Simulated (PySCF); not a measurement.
# wB97X/aug-cc-pVDZ run of SiH3Cl (chlorosilane)

Aim: the energy change on altering one bond length of SiH3Cl (chlorosilane) at wB97X/aug-cc-pVDZ, from 2 runs. Input form: a Python script.

The results are computed with PySCF 2.14.0.

3 further runs of the same task are left out: 3 set aside as unsound or not needed. Runs told in other sessions of the task aren't counted.

**The experiment to reproduce.**

From NIST CCCBDB, for the gas: dipole moment 1.31 D.

The results are compared with them further down.

### 1 The system as given

The species is SiH3Cl (5 atoms), meant as a singlet with charge 0. As SMILES, `[SiH3]Cl`. The coordinates come from a PBE0-D4/def2-TZVP relaxation.

Bond lengths: Si1–Cl2 2.054 Å, Si1–H3 1.481 Å, Si1–H4 1.481 Å, Si1–H5 1.481 Å. Angles: Cl2–Si1–H3 108.5°, Cl2–Si1–H4 108.5°, Cl2–Si1–H5 108.5°, H3–Si1–H4 110.4°, H3–Si1–H5 110.4°, H4–Si1–H5 110.4°.

### 2 The energy at wB97X/aug-cc-pVDZ

Input file input.xyz:

```xyz
5
ClH3Si
Si    -0.112000     0.018600    -0.030900
Cl     1.838300    -0.513500     0.329900
H     -0.950900    -0.488300     1.079100
H     -0.534700    -0.585700    -1.314900
H     -0.190800     1.495400    -0.104700
```

Input file input.py:

```python
from pyscf import gto, dft

mol = gto.M(
    atom='input.xyz',
    verbose=3,
    max_memory=1860,
    charge=0,
    basis='aug-cc-pvdz',
)

myscf = dft.RKS(mol)
myscf.xc = 'wb97x'
myscf.conv_tol = 1e-10
myscf.grids.level = 5
myscf.kernel()
if not myscf.converged:
    myscf = myscf.newton().run(myscf.mo_coeff, myscf.mo_occ)

energy = myscf.e_tot
print('E = %.10f Eh' % energy)
```

Started as:

```bash
$ OMP_NUM_THREADS=1 python input.py
```

Standard output:

```text
converged SCF energy = -751.525344544547
E = -751.5253445445 Eh
```

Run time: 12 s. Hardware: 1 thread of Arm Neoverse V2, shared host; peak memory 0.39 GiB.

### 3 The distorted shape at the same level

Input file geometry.xyz:

```xyz
5

Si    -0.017442    -1.753530     0.057658
Cl     1.932858    -2.285630     0.418458
H     -0.856342    -2.260430     1.167658
H     -0.440142    -2.357830    -1.226342
H     -0.190800     1.495400    -0.104700
```

Input file calc.py:

```python
from pyscf import gto, dft

mol = gto.M(
    atom='geometry.xyz',
    charge=0,
    max_memory=1860,
    spin=0,
    basis='aug-cc-pvdz',
    verbose=3,
)

mf = dft.RKS(mol, xc='wb97x')
mf.conv_tol = 1e-10
mf.grids.level = 5
mf.kernel()
if not mf.converged:
    mf = mf.newton().run(mf.mo_coeff, mf.mo_occ)

e_tot = mf.e_tot
print('Final energy', e_tot)
```

Started as:

```bash
$ OMP_NUM_THREADS=1 python calc.py
```

Standard output:

```text
converged SCF energy = -751.345113313046
Final energy -751.3451133130459
```

Run time: 13 s. Hardware: 1 thread of Arm Neoverse V2, shared host; peak memory 0.39 GiB.

### 4 Summary of results

At wB97X/aug-cc-pVDZ:

| quantity | value |
| --- | --- |
| first shape: total energy | -751.52534 Eh |
| first shape: dipole moment | 1.47 D |
| first shape: HOMO energy | -11.45 eV |
| first shape: LUMO energy | 1.17 eV |
| first shape: HOMO–LUMO gap | 12.62 eV |
| distorted shape: total energy | -751.34511 Eh |
| distorted shape: dipole moment | 2.83 D |
| distorted shape: HOMO energy | -8.63 eV |
| distorted shape: LUMO energy | -2.29 eV |
| distorted shape: HOMO–LUMO gap | 6.34 eV |
| energy change with the Si1–H5 bond stretched from 1.481 to 3.258 Å | 4.904 eV |

What this shows: With the Si1–H5 bond stretched from 1.481 to 3.258 Å the energy rises by 4.90 eV (113 kcal/mol). The first shape isn't relaxed at this level, so the change isn't measured from a minimum. A restricted reference can't describe the breaking bond well at this length. Experiment gives 1.31 D for the dipole moment (NIST CCCBDB), so the computed value is 0.16 D (12 %) too high.
